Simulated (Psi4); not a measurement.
# LiCl (SMILES [Li][Cl]): a chain of runs

Wanted: a geometry optimisation (singlet LiCl, r2SCAN-3c/def2-mTZVPP), then a single-point energy (doublet LiCl+, U-r2SCAN-3c/def2-mTZVPP), then a geometry optimisation (doublet LiCl+, U-r2SCAN-3c/def2-mTZVPP), then a single-point energy (singlet LiCl, r2SCAN-3c/def2-mTZVPP) of ClLi. 

The calculation is run with Psi4 1.11.

**Experimental background.**

Huber and Herzberg, Constants of Diatomic Molecules quotes, for the gas: bond length 2.02067 Å.

How close the calculation comes is told below.

## Step 1: The molecule

LiCl has 2 atoms, charge 0, and is taken as a singlet. As SMILES, `[Li][Cl]`. All atoms were displaced at random from a relaxed shape. The run starts from this shape.

Bond lengths: Li1–Cl2 2.039 Å.

## Step 2: A geometry optimisation at r2SCAN-3c/def2-mTZVPP (density fitting) (run 1)

File clli.in:

```
memory 1600 mb

molecule m {
  0 1
  Li
  Cl 1 2.038779
  symmetry c1
}


E = opt("r2scan-3c")
```

On the command line:

```bash
$ psi4 clli.in clli.out -n 1
```

clli.out, shortened:

```text
[...]
  Running in c1 symmetry.
[...]
  Nuclear repulsion =   13.237353211981288
[...]
  Multiplicity = 1
[...]
  Nalpha       = 10
  Nbeta        = 10
[...]
    Number of basis functions: 38
[...]
   @DF-RKS iter   1:  -467.69020734266684   -1.97049e-01   1.03039e-02 DIIS/ADIIS
[...]
   @DF-RKS iter   6:  -467.77032037792139   -2.27374e-13   7.04396e-10 DIIS
[...]
    Orbital Energies [Eh]
    ---------------------
    Doubly Occupied:
       1A   -101.108597     2A     -9.265057     3A     -7.004973
       4A     -7.003826     5A     -7.003826     6A     -1.960679
       7A     -0.668496     8A     -0.243720     9A     -0.219848
      10A     -0.219848
[...]
  @DF-RKS Final Energy:  -467.77032037792139
   => Energetics <=
    Nuclear Repulsion Energy =             13.2590124555216828
    One-Electron Energy =                -673.5138202982939220
    Two-Electron Energy =                 222.6443758585260753
    DFT Exchange-Correlation Energy =     -30.1601787608971605
    Empirical Dispersion Energy =           0.0002903672219416
    VV10 Nonlocal Energy =                  0.0000000000000000
    Total Energy =                       -467.7703203779213936
[...]
 Multipole Moments:
 ------------------------------------------------------------------------------------
     Multipole            Electronic (a.u.)      Nuclear  (a.u.)        Total (a.u.)
 ------------------------------------------------------------------------------------
 L = 1.  Multiply by 2.5417464519 to convert [e a0] to [Debye]
 Dipole X            :         -0.0000000            0.0000000           -0.0000000
 Dipole Y            :         -0.0000000            0.0000000           -0.0000000
 Dipole Z            :         -4.1077876            1.3160945           -2.7916931
 Magnitude           :                                                    2.7916931
[...]
  -Total Gradient:
     Atom            X                  Y                   Z
    ------   -----------------  -----------------  -----------------
       1       -0.000000000000    -0.000000000000    -0.000140176472
       2       -0.000000000000    -0.000000000000    -0.000142495994
[...]
    Final optimized geometry and variables:
    Molecular point group: c1
    Full point group: C_inf_v
    Geometry (in Angstrom), charge = 0, multiplicity = 1:
    LI
    CL            1    2.035449
    Psi4 run time: 0:00:09.35
[...]
```

Standard output:

```text
Optimizer: Optimization complete!
```

Wall time 11 s (1 thread of Intel Xeon Platinum 8259CL at 2.50GHz (Skylake/Cascade Lake), shared host); peak memory 0.33 GiB.

Steps, from the record of the run:

```
step  energy from the first frame kept (eV)  largest force (eV/Å)
   0                                 0.0000                0.0361
   1                                -0.0001                0.0176
   2                                -0.0001                0.0073
```

After the run. Bond lengths: Li1–Cl2 2.035 Å.

## Step 3: The doublet cation: a single-point energy at U-r2SCAN-3c/def2-mTZVPP (density fitting) (run 2)

File calc.dat:

```
memory 1.6 GB

molecule {
  1 2
  Li     0.860334    -0.327583     0.506811
  Cl    -0.847630     0.327001    -0.386178
  units angstrom
}

set reference uks

E = energy("r2scan-3c")
print_variables()
```

On the command line:

```bash
$ psi4 -i calc.dat -o calc.out -n 1
```

calc.out, shortened:

```text
[...]
  Running in c2v symmetry.
[...]
  Nuclear repulsion =   13.259012820100049
[...]
  Multiplicity = 2
[...]
  Nalpha       = 10
  Nbeta        = 9
[...]
    Number of basis functions: 38
[...]
   @DF-UKS iter   1:  -467.39591994674765    9.77379e-02   6.09224e-03 DIIS/ADIIS
[...]
   @DF-UKS iter   7:  -467.40268428093293   -3.18249e-09   3.71459e-07 DIIS
[...]
   @S^2 Observed:                7.542222669E-01
[...]
    Orbital Energies [Eh]
    ---------------------
    Alpha Occupied:
       1A1  -101.517732     2A1    -9.668054     1B1    -7.425546
       3A1    -7.402887     1B2    -7.401175     4A1    -2.218444
       5A1    -1.063242     2B1    -0.631087     6A1    -0.593989
       2B2    -0.568367
    Alpha Virtual:
       7A1    -0.196976     3B1    -0.147698     3B2    -0.140855
       8A1    -0.079270     9A1    -0.033701    10A1     0.079677
       4B1     0.121145     1A2     0.124163    11A1     0.132401
       4B2     0.151926     5B1     0.190086    12A1     0.194820
       5B2     0.214194     6B1     0.338530     6B2     0.344786
[...]
  @DF-UKS Final Energy:  -467.40268428093293
   => Energetics <=
    Nuclear Repulsion Energy =             13.2590128201000486
    One-Electron Energy =                -666.1407426430521355
    Two-Electron Energy =                 215.3549496175317302
    DFT Exchange-Correlation Energy =     -29.8762051297189331
    Empirical Dispersion Energy =           0.0003010542064570
    VV10 Nonlocal Energy =                  0.0000000000000000
    Total Energy =                       -467.4026842809329310
  UHF NO Occupations:
  HONO-2 :    2 B2 1.9999253
  HONO-1 :    6 A1 1.9980191
[...]
 Multipole Moments:
 ------------------------------------------------------------------------------------
     Multipole            Electronic (a.u.)      Nuclear  (a.u.)        Total (a.u.)
 ------------------------------------------------------------------------------------
 L = 1.  Multiply by 2.5417464519 to convert [e a0] to [Debye]
 Dipole X            :          0.0000000            0.0000000            0.0000000
 Dipole Y            :          0.0000000           -0.0000000           -0.0000000
 Dipole Z            :          3.8779605           -1.3160945            2.5618660
 Magnitude           :                                                    2.5618660
[...]
```

Run time: 6 s. Hardware: 1 thread of Intel Xeon Platinum 8259CL at 2.50GHz (Skylake/Cascade Lake), shared host; peak memory 0.3 GiB.

(Continued in part 2 of 2.)
